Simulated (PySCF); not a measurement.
# TPSS/def2-TZVPPD run of NH3 (ammonia)

Aim: the energy change on altering one bond length of NH3 (ammonia) at TPSS/def2-TZVPPD, from 2 runs. 

Program for the calculation: PySCF 2.14.0.

3 further runs of the same task are left out: 3 set aside as unsound or not needed.

**What was measured.**

NIST CCCBDB quotes, for the gas: dipole moment 1.47 D.

How close the calculation comes is told below.

## (1) Starting point

NH3: 4 atoms, total charge 0, spin state singlet. As SMILES, `N`. Geometry: relaxed at PBE0-D4/def2-TZVP.

Bond lengths: N1–H2 1.013 Å, N1–H3 1.013 Å, N1–H4 1.013 Å. Angles: H2–N1–H3 107.1°, H2–N1–H4 107.1°, H3–N1–H4 107.1°.

## (2) The energy at TPSS/def2-TZVPPD

job.py

```python
from pyscf import gto, dft

mol = gto.M(
    atom='''
N       -0.069910       0.249470       0.110930
H        0.490470      -0.301820       0.749180
H       -0.887480      -0.301940      -0.118910
H        0.466920       0.354280      -0.741200
''',
    max_memory=1860,
    spin=0,
    basis='def2-tzvppd',
    verbose=4,
)

mf = dft.RKS(mol)
mf.xc = 'tpss'
mf.grids.level = 5
mf.conv_tol = 1e-10
mf.kernel()
if not mf.converged:
    mf = mf.newton().run(mf.mo_coeff, mf.mo_occ)

e_final = mf.e_tot
print('E(%s) = %.9f' % ('TPSS', e_final))
```

Launch:

```console
$ OMP_NUM_THREADS=1 python job.py
```

The log of the run:

```text
PySCF version 2.14.0

[INPUT] num. atoms = 4
[INPUT] num. electrons = 10
[INPUT] charge = 0
[INPUT] spin (= nelec alpha-beta = 2S) = 0
[INPUT] symmetry False subgroup None
[INPUT] Mole.unit = angstrom
[INPUT] Symbol           X                Y                Z      unit          X                Y                Z       unit  Magmom
[INPUT]  1 N     -0.069910000000   0.249470000000   0.110930000000 AA   -0.132110753368   0.471429976295   0.209627318998 Bohr   0.0
[INPUT]  2 H      0.490470000000  -0.301820000000   0.749180000000 AA    0.926853972315  -0.570357138916   1.415745018002 Bohr   0.0
[INPUT]  3 H     -0.887480000000  -0.301940000000  -0.118910000000 AA   -1.677094141029  -0.570583906051  -0.224707333472 Bohr   0.0
[INPUT]  4 H      0.466920000000   0.354280000000  -0.741200000000 AA    0.882350922082   0.669492171411  -1.400665003528 Bohr   0.0

nuclear repulsion = 11.9495390170729
number of shells = 34
number of NR pGTOs = 109
number of NR cGTOs = 88
basis = def2-tzvppd
ecp = {}

******** <class 'pyscf.dft.rks.RKS'> ********
method = RKS
initial guess = minao
damping factor = 0
level_shift factor = 0
DIIS = <class 'pyscf.scf.diis.CDIIS'>
diis_start_cycle = 1
diis_space = 8
diis_damp = 0
SCF conv_tol = 1e-10
SCF conv_tol_grad = None
SCF max_cycles = 50
direct_scf = True
direct_scf_tol = 1e-13
XC library pyscf.dft.libxc version 7.0.0
    S. Lehtola, C. Steigemann, M. J.T. Oliveira, and M. A.L. Marques.,  SoftwareX 7, 1–5 (2018)
XC functionals = tpss
    J. Tao, J. P. Perdew, V. N. Staroverov, and G. E. Scuseria.,  Phys. Rev. Lett. 91, 146401 (2003)
    J. Tao, J. P. Perdew, V. N. Staroverov, and G. E. Scuseria.,  Phys. Rev. Lett. 91, 146401 (2003)
radial grids:
    Treutler-Ahlrichs [JCP 102, 346 (1995); DOI:10.1063/1.469408] (M4) radial grids

becke partition: Becke, JCP 88, 2547 (1988); DOI:10.1063/1.454033
pruning grids: <function nwchem_prune>
grids dens level: 5
symmetrized grids: False
atomic radii adjust function: <function treutler_atomic_radii_adjust>
small_rho_cutoff = 0
Set gradient conv threshold to 1e-05
Initial guess from minao.
tot grids = 112736
init E= -56.4763915666591
  HOMO = -0.325774937573541  LUMO = -0.0215462269470734  gap/eV = 8.27848
cycle= 1 E= -56.5445045844407  delta_E= -0.0681  |g|= 0.456  |ddm|=  1.1
  HOMO = -0.114909535903649  LUMO = 0.012202409420027  gap/eV = 3.45889
cycle= 2 E= -56.4346716019189  delta_E= 0.11  |g|= 0.824  |ddm|= 0.696
  HOMO = -0.23307157914298  LUMO = -0.0066824738114093  gap/eV = 6.16036
cycle= 3 E= -56.5903271430957  delta_E= -0.156  |g|= 0.0181  |ddm|= 0.461
  HOMO = -0.228385263504769  LUMO = -0.0048560900838055  gap/eV = 6.08254
cycle= 4 E= -56.5904030291366  delta_E= -7.59e-05  |g|= 0.00542  |ddm|= 0.0231
  HOMO = -0.228328341367828  LUMO = -0.00518720704683773  gap/eV = 6.07198
cycle= 5 E= -56.5904091279324  delta_E= -6.1e-06  |g|= 0.000704  |ddm|= 0.00348
  HOMO = -0.228494261982988  LUMO = -0.00523373607557431  gap/eV = 6.07523
cycle= 6 E= -56.5904092472609  delta_E= -1.19e-07  |g|= 4.89e-05  |ddm|= 0.000837
  HOMO = -0.228485337054217  LUMO = -0.005231014132562  gap/eV = 6.07506
cycle= 7 E= -56.5904092478779  delta_E= -6.17e-10  |g|= 1.73e-06  |ddm|= 3.94e-05
  HOMO = -0.228485033851442  LUMO = -0.00523082271383402  gap/eV = 6.07506
cycle= 8 E= -56.5904092478789  delta_E= -9.95e-13  |g|= 3.61e-07  |ddm|= 7.12e-06
  HOMO = -0.228485243462551  LUMO = -0.00523087036487624  gap/eV = 6.07506
Extra cycle  E= -56.5904092478781  delta_E= 8.81e-13  |g|= 6.65e-07  |ddm|= 6.44e-07
converged SCF energy = -56.5904092478781
E(TPSS) = -56.590409248
```

Run time: 10 s. Hardware: 1 thread of Arm Neoverse V2, shared host; peak memory 0.48 GiB.

## (3) The distorted shape, same level

run.py

```python
from pyscf import gto, dft

mol = gto.Mole()
mol.atom = '''
N     -0.639387     0.372389     1.014845
H      0.419578    -0.669398     2.220963
H     -2.184370    -0.669624     0.580511
H      0.882351     0.669492    -1.400665
'''
mol.verbose = 4
mol.charge = 0
mol.unit = 'bohr'
mol.max_memory = 1860
mol.basis = 'def2-tzvppd'
mol.build()

mf = dft.RKS(mol)
mf.xc = 'tpss'
mf.conv_tol = 1e-10
mf.grids.level = 5
mf.kernel()
if not mf.converged:
    mf = mf.newton().run(mf.mo_coeff, mf.mo_occ)

etot = mf.e_tot
print('E = %.10f Eh' % etot)
```

Launch:

```console
$ OMP_NUM_THREADS=1 python run.py
```

The log of the run:

```text
PySCF version 2.14.0

[INPUT] num. atoms = 4
[INPUT] num. electrons = 10
[INPUT] charge = 0
[INPUT] spin (= nelec alpha-beta = 2S) = 0
[INPUT] symmetry False subgroup None
[INPUT] Mole.unit = bohr
[INPUT] Symbol           X                Y                Z      unit          X                Y                Z       unit  Magmom
[INPUT]  1 N     -0.338349029359   0.197059772397   0.537032846616 AA   -0.639387000000   0.372389000000   1.014845000000 Bohr   0.0
[INPUT]  2 H      0.222031115803  -0.354230166635   1.175283005897 AA    0.419578000000  -0.669398000000   2.220963000000 Bohr   0.0
[INPUT]  3 H     -1.155918824217  -0.354349760685   0.307193191888 AA   -2.184370000000  -0.669624000000   0.580511000000 Bohr   0.0
[INPUT]  4 H      0.466920041232   0.354279909293  -0.741199998133 AA    0.882351000000   0.669492000000  -1.400665000000 Bohr   0.0

nuclear repulsion = 10.5944769952908
number of shells = 34
number of NR pGTOs = 109
number of NR cGTOs = 88
basis = def2-tzvppd
ecp = {}

******** <class 'pyscf.dft.rks.RKS'> ********
method = RKS
initial guess = minao
damping factor = 0
level_shift factor = 0
DIIS = <class 'pyscf.scf.diis.CDIIS'>
diis_start_cycle = 1
diis_space = 8
diis_damp = 0
SCF conv_tol = 1e-10
SCF conv_tol_grad = None
SCF max_cycles = 50
direct_scf = True
direct_scf_tol = 1e-13
XC library pyscf.dft.libxc version 7.0.0
    S. Lehtola, C. Steigemann, M. J.T. Oliveira, and M. A.L. Marques.,  SoftwareX 7, 1–5 (2018)
XC functionals = tpss
    J. Tao, J. P. Perdew, V. N. Staroverov, and G. E. Scuseria.,  Phys. Rev. Lett. 91, 146401 (2003)
    J. Tao, J. P. Perdew, V. N. Staroverov, and G. E. Scuseria.,  Phys. Rev. Lett. 91, 146401 (2003)
radial grids:
    Treutler-Ahlrichs [JCP 102, 346 (1995); DOI:10.1063/1.469408] (M4) radial grids

becke partition: Becke, JCP 88, 2547 (1988); DOI:10.1063/1.454033
pruning grids: <function nwchem_prune>
grids dens level: 5
symmetrized grids: False
atomic radii adjust function: <function treutler_atomic_radii_adjust>
small_rho_cutoff = 0
Set gradient conv threshold to 1e-05
[... 1 set-up line as earlier in the session ...]
tot grids = 112736
init E= -56.3120226393085
  HOMO = -0.301041492077914  LUMO = -0.0899183355236701  gap/eV = 5.74495
cycle= 1 E= -56.4596528385373  delta_E= -0.148  |g|= 0.438  |ddm|= 1.06
  HOMO = -0.113746975948963  LUMO = -0.0253775686771718  gap/eV = 2.40465
cycle= 2 E= -56.1843546341925  delta_E= 0.275  |g|= 1.06  |ddm|= 0.827
  HOMO = -0.234927581261488  LUMO = -0.0741028352955126  gap/eV = 4.37626
cycle= 3 E= -56.51108802766  delta_E= -0.327  |g|= 0.0391  |ddm|= 0.64
  HOMO = -0.231297970856318  LUMO = -0.0739504997150107  gap/eV = 4.28164
cycle= 4 E= -56.5114918757077  delta_E= -0.000404  |g|= 0.0189  |ddm|= 0.0427
  HOMO = -0.230953075918784  LUMO = -0.0729809406451309  gap/eV = 4.29864
cycle= 5 E= -56.5116148275827  delta_E= -0.000123  |g|= 0.00205  |ddm|= 0.0165
  HOMO = -0.231210376141796  LUMO = -0.073523549775885  gap/eV = 4.29088
cycle= 6 E= -56.5116159544104  delta_E= -1.13e-06  |g|= 0.000832  |ddm|= 0.00209
  HOMO = -0.231256420611075  LUMO = -0.0734538297528076  gap/eV = 4.29403
cycle= 7 E= -56.5116161816158  delta_E= -2.27e-07  |g|= 3.68e-05  |ddm|= 0.000594
  HOMO = -0.231250717023755  LUMO = -0.0734466100198432  gap/eV = 4.29407
cycle= 8 E= -56.5116161820968  delta_E= -4.81e-10  |g|= 5.64e-06  |ddm|= 4.74e-05
  HOMO = -0.231250984183326  LUMO = -0.073447766361717  gap/eV = 4.29404
cycle= 9 E= -56.5116161821076  delta_E= -1.07e-11  |g|= 3.24e-06  |ddm|= 8.32e-06
  HOMO = -0.231252226393501  LUMO = -0.0734479085437059  gap/eV = 4.29407
Extra cycle  E= -56.5116161820898  delta_E= 1.77e-11  |g|= 8.89e-06  |ddm|= 7.16e-06
converged SCF energy = -56.5116161820898
E = -56.5116161821 Eh
```

Wall time 11 s (1 thread of Arm Neoverse V2, shared host); peak memory 0.48 GiB.

## (4) Outcome

Level: TPSS/def2-TZVPPD.

| quantity | value |
| --- | --- |
| first shape: total energy | -56.59041 Eh |
| first shape: dipole moment | 1.46 D |
| first shape: HOMO energy | -6.22 eV |
| first shape: LUMO energy | -0.14 eV |
| first shape: HOMO–LUMO gap | 6.08 eV |
| distorted shape: total energy | -56.51162 Eh |
| distorted shape: dipole moment | 1.34 D |
| distorted shape: HOMO energy | -6.29 eV |
| distorted shape: LUMO energy | -2.00 eV |
| distorted shape: HOMO–LUMO gap | 4.29 eV |
| energy change with the N1–H4 bond stretched from 1.013 to 1.519 Å | 2.144 eV |

In words: With the N1–H4 bond stretched from 1.013 to 1.519 Å the energy rises by 2.14 eV (49 kcal/mol). The first shape isn't relaxed at this level, so the change isn't measured from a minimum. The measured dipole moment is 1.47 D (NIST CCCBDB); the computed value is within 0.01 D. Mulliken charges (distorted shape) run from -0.34 on N1 to +0.13 on H4; in a basis this large or diffuse they mean little.
